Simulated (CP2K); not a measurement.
# SO2 (sulfur dioxide) at PBE/DZVP-MOLOPT-SR-GTH (core potential)

What is the vertical ionisation energy of SO2 (sulfur dioxide) at PBE/DZVP-MOLOPT-SR-GTH (core potential)? 

Program for the calculation: CP2K 2026.2.

5 further runs of the same task are left out: 2 that didn't finish, 3 set aside as unsound or not needed.

**What was measured.**

NIST CCCBDB quotes, for the gas: vertical ionisation energy 12.5 eV; dipole moment 1.63 D.

How close the calculation comes is told below.

## Step 1: The structure to begin with

The species is SO2 (3 atoms), meant as a singlet with charge 0. SMILES: `O=S=O`. Geometry: relaxed at PBE0-D4/def2-TZVP.

Bond lengths: O1–S2 1.431 Å, S2–O3 1.431 Å. Angles: O1–S2–O3 118.9°.

## Step 2: The energy at PBE/DZVP-MOLOPT-SR-GTH (core potential)

Input file qs.inp:

```
&GLOBAL
 PROJECT_NAME qs
 RUN_TYPE ENERGY
 PRINT_LEVEL MEDIUM
&END

&FORCE_EVAL
 METHOD QUICKSTEP
 &DFT
  BASIS_SET_FILE_NAME BASIS_MOLOPT
  POTENTIAL_FILE_NAME GTH_POTENTIALS
  CHARGE 0
  MULTIPLICITY 1
  &QS
   METHOD GPW
   EPS_DEFAULT 1.0E-10
  &END
  &MGRID
   CUTOFF 400
   REL_CUTOFF 50
   NGRIDS 4
  &END
  &POISSON
   PERIODIC NONE
   POISSON_SOLVER MULTIPOLE
  &END
  &SCF
   SCF_GUESS ATOMIC
   EPS_SCF 1.0E-06
   MAX_SCF 40
   &OT ON
    MINIMIZER CG
    PRECONDITIONER FULL_SINGLE_INVERSE
   &END
   &OUTER_SCF
    EPS_SCF 1.0E-06
    MAX_SCF 10
   &END
  &END
  &XC
   &XC_FUNCTIONAL PBE
   &END
  &END
  ! extra output
  &PRINT
   &MOMENTS
    PERIODIC F
    REFERENCE COM
    MAX_MOMENT 1
   &END
   &MO_CUBES
    NLUMO 1
    NHOMO -1
    WRITE_CUBE F
   &END
   &HIRSHFELD OFF
   &END
  &END
 &END
 ! structure
 &SUBSYS
  ! box in angstrom
  &CELL
   ABC [angstrom] 8.7 8.6 7.7
   PERIODIC NONE
  &END
  &COORD
   UNIT bohr
   O     -1.8413869     1.2205741    -0.8683481
   S      0.5093190     0.6753503     0.3529819
   O      1.3320679    -1.8959244     0.5153661
  &END
  &TOPOLOGY
   &CENTER_COORDINATES
   &END
  &END
  &KIND O
   BASIS_SET DZVP-MOLOPT-SR-GTH-q6
   POTENTIAL GTH-PBE-q6
  &END
  &KIND S
   BASIS_SET DZVP-MOLOPT-SR-GTH-q6
   POTENTIAL GTH-PBE-q6
  &END
 &END
&END
```

Command:

```console
$ OMP_NUM_THREADS=1 cp2k.psmp -i qs.inp > qs.out 2>&1
```

Output:

```text
CP2K| version string:                                       CP2K version 2026.2
[...]
 GLOBAL| Method name                                                        CP2K
[...]
 GLOBAL| Run type                                                         ENERGY
[...]
 DFT| Spin restricted Kohn-Sham (RKS) calculation                            RKS
 DFT| Multiplicity                                                             1
[...]
 DFT| Charge                                                                   0
[...]
 FUNCTIONAL| PBE:
 QS| Method:                                                                 GPW
[...]
 QS| Density cutoff [a.u.]:                                                200.0
[...]
 QS| Relative density cutoff [a.u.]:                                        25.0
[...]
                             - Atoms:                                          3
[...]
                             - Spherical basis functions:                     39
[...]
 Number of electrons:                                                         18
[...]
     1 OT CG       0.80E-01    0.5     0.22872149       -41.1471103666 -4.11E+01
[...]
    24 OT CG       0.84E-01    0.5     0.00000083       -42.2329372476 -1.60E-11
  *** SCF run converged in    24 steps ***
[...]
  Overlap energy of the core charge distribution:               0.00000069850785
  Self energy of the core charge distribution:               -107.23196773861588
  Core Hamiltonian energy:                                     29.29134294883782
  Hartree energy:                                              44.98554411764923
  Exchange-correlation energy:                                 -9.27785727401085
  Total energy:                                               -42.23293724763183
[...]
                     Mulliken Population Analysis
 #  Atom  Element  Kind  Atomic population                           Net charge
       1     O        1          6.262140                             -0.262140
       2     S        2          5.476182                              0.523818
       3     O        1          6.261678                             -0.261678
 # Total charge                             18.000000                 -0.000000
[...]
  Dipole moment [Debye]
    X=  0.8859695E+00 Y=  0.1175510E+01 Z=  0.6169308E+00  Total=      1.5960477
[...]
 HOMO - LUMO gap [eV] :    3.715663
 ENERGY| Total FORCE_EVAL ( QS ) energy [hartree]            -42.232937247631831
[...]
```

It took 22 s on 1 thread of Arm Neoverse V2, shared host; peak memory 0.52 GiB.

## Step 3: The doublet cation, same level

Input file qs.inp:

```
&GLOBAL
 PROJECT_NAME qs
 RUN_TYPE ENERGY
 PRINT_LEVEL MEDIUM
&END GLOBAL
&FORCE_EVAL
 METHOD Quickstep
 &DFT
  BASIS_SET_FILE_NAME BASIS_MOLOPT
  POTENTIAL_FILE_NAME GTH_POTENTIALS
  CHARGE 1
  MULTIPLICITY 2
  SPIN_POLARIZED T
  ! Quickstep
  &QS
   METHOD GPW
   EPS_DEFAULT 1.0E-10
  &END QS
  &MGRID
   CUTOFF 400
   REL_CUTOFF 50
   NGRIDS 4
  &END MGRID
  &POISSON
   PERIODIC NONE
   POISSON_SOLVER MULTIPOLE
  &END POISSON
  ! self-consistent field
  &SCF
   SCF_GUESS ATOMIC
   EPS_SCF 1.0E-06
   MAX_SCF 50
   &OT
    MINIMIZER DIIS
    PRECONDITIONER FULL_ALL
   &END OT
   &OUTER_SCF
    EPS_SCF 1.0E-06
    MAX_SCF 5
   &END OUTER_SCF
  &END SCF
  ! exchange and correlation
  &XC
   &XC_FUNCTIONAL PBE
   &END XC_FUNCTIONAL
  &END XC
  &PRINT
   &MOMENTS
    PERIODIC F
    REFERENCE COM
    MAX_MOMENT 1
   &END MOMENTS
   &MO_CUBES
    NLUMO 3
    NHOMO -1
    WRITE_CUBE F
   &END MO_CUBES
   &HIRSHFELD OFF
   &END HIRSHFELD
  &END PRINT
 &END DFT
 &SUBSYS
  ! box in angstrom
  &CELL
   ABC 8.7 8.6 7.7
   PERIODIC NONE
  &END CELL
  &COORD
   O     -0.974420     0.645900    -0.459510
   S      0.269520     0.357380     0.186790
   O      0.704900    -1.003280     0.272720
  &END COORD
  &TOPOLOGY
   &CENTER_COORDINATES
   &END CENTER_COORDINATES
  &END TOPOLOGY
  &KIND O
   BASIS_SET DZVP-MOLOPT-SR-GTH-q6
   POTENTIAL GTH-PBE-q6
  &END KIND
  &KIND S
   BASIS_SET DZVP-MOLOPT-SR-GTH-q6
   POTENTIAL GTH-PBE-q6
  &END KIND
 &END SUBSYS
&END FORCE_EVAL
```

Command:

```console
$ OMP_NUM_THREADS=1 cp2k.psmp -i qs.inp > qs.out 2>&1
```

Output:

```text
CP2K| version string:                                       CP2K version 2026.2
[...]
 GLOBAL| Method name                                                        CP2K
[...]
 GLOBAL| Run type                                                         ENERGY
[...]
 DFT| Spin unrestricted (spin-polarized) Kohn-Sham calculation               UKS
 DFT| Multiplicity                                                             2
[...]
 DFT| Charge                                                                   1
[...]
 FUNCTIONAL| PBE:
 QS| Method:                                                                 GPW
[...]
 QS| Density cutoff [a.u.]:                                                200.0
[...]
 QS| Relative density cutoff [a.u.]:                                        25.0
[...]
                             - Atoms:                                          3
[...]
                             - Spherical basis functions:                     39
[...]
 Number of electrons:                                                          9
[...]
     1 OT DIIS     0.15E+00    0.8     0.10395973       -40.6653161502 -4.07E+01
[...]
    35 OT DIIS     0.15E+00    0.9     0.00000089       -41.7913962082 -2.40E-10
  *** SCF run converged in    35 steps ***
[...]
  Overlap energy of the core charge distribution:               0.00000069850745
  Self energy of the core charge distribution:               -107.23196773861588
  Core Hamiltonian energy:                                     28.68560638567565
  Hartree energy:                                              45.62559416510376
  Exchange-correlation energy:                                 -8.87062971891425
  Total energy:                                               -41.79139620824326
[...]
                     Mulliken Population Analysis
 #  Atom  Element  Kind  Atomic population (alpha,beta) Net charge  Spin moment
       1     O        1         3.164479     2.806437     0.029084     0.358042
       2     S        2         2.671511     2.387018     0.941471     0.284493
       3     O        1         3.164010     2.806545     0.029445     0.357465
 # Total charge and spin        9.000000     8.000000     1.000000     1.000000
[...]
  Dipole moment [Debye]
    X=  0.8942159E+00 Y=  0.1187682E+01 Z=  0.6228738E+00  Total=      1.6118879
[...]
 HOMO - LUMO gap [eV] :    1.008546
 ENERGY| Total FORCE_EVAL ( QS ) energy [hartree]            -41.791396208243263
[...]
```

Wall time 32 s (1 thread of Arm Neoverse V2, shared host); peak memory 0.65 GiB.

## Step 4: What came out

At PBE/DZVP-MOLOPT-SR-GTH (core potential):

```
                                          quantity         value
                         singlet SO2: total energy  -42.23294 Eh
                        singlet SO2: dipole moment        1.60 D
                          singlet SO2: HOMO energy      -7.79 eV
                          singlet SO2: LUMO energy      -4.08 eV
                        singlet SO2: HOMO–LUMO gap       3.72 eV
                      doublet cation: total energy  -41.79140 Eh
doublet cation: HOMO energy (highest over α and β)     -17.23 eV
 doublet cation: LUMO energy (lowest over α and β)     -16.22 eV
                              doublet cation: ⟨S²⟩         0.755
vertical ionisation energy (to the doublet cation)     12.015 eV
```

The vertical ionisation energy comes to 12.01 eV (277 kcal/mol). The negative HOMO energy of the first species, 7.79 eV, lies 4.22 eV below that difference. The measured vertical value is 12.50 eV (NIST CCCBDB): this level is 0.49 eV (4 %) too low. At PBE/DZVP-MOLOPT-SR-GTH: The measured dipole moment is 1.63 D (NIST CCCBDB); the computed value is 0.03 D (2.1 %) too low.
